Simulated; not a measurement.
Question: SnS2 (CdI2 type, P-3m1) is relaxed with the unnamed program at the PBE level (PAW). What lattice parameters of the conventional cell result?

Answer: a = 3.703 Å, c = 6.987 Å.

Question: Give the free coordinates with the occupied sites.

Answer: In one choice of origin and axes:

```json
[
 {"atom": "Sn", "site": "1a", "symmetry": "-3m.", "x": "0.0000", "y": "0.0000", "z": "0.0000"},
 {"atom": "S", "site": "2d", "symmetry": "3m.", "x": "0.3333", "y": "0.6667", "z": "0.2116"}
]
```

Question: Is it a metal or does it have a gap at this level?

Answer: A gap of 1.53 eV, indirect.

Measured, for comparison: gap (eV) 2.18 [indirect; temperature not stated; as given in Joseph M. Gonzalez, Ivan I. Oleynik, Physical review. B. (2016), arXiv:1609.04381] against 1.53 (no spin–orbit coupling); a (Å) 3.646 [room temperature; as given in arXiv:1803.05430] against 3.703; c (Å) 5.893 [room temperature; as given in arXiv:1803.05430] against 6.987 (so far off that another phase or state, or a fault of the measured value, is possible). The calculation is for a static lattice.

The PBE relaxation kept the symmetry of its start. The volume lies over 15 % above that of the usual cell of this phase: another minimum, or an error of the functional. A crystal of weakly bound layers computed without a dispersion correction: the cell and the soft elastic constants depend strongly on that. Spin–orbit coupling is left out wherever it is not named.

Potentials: the earlier of the program's two PAW sets.
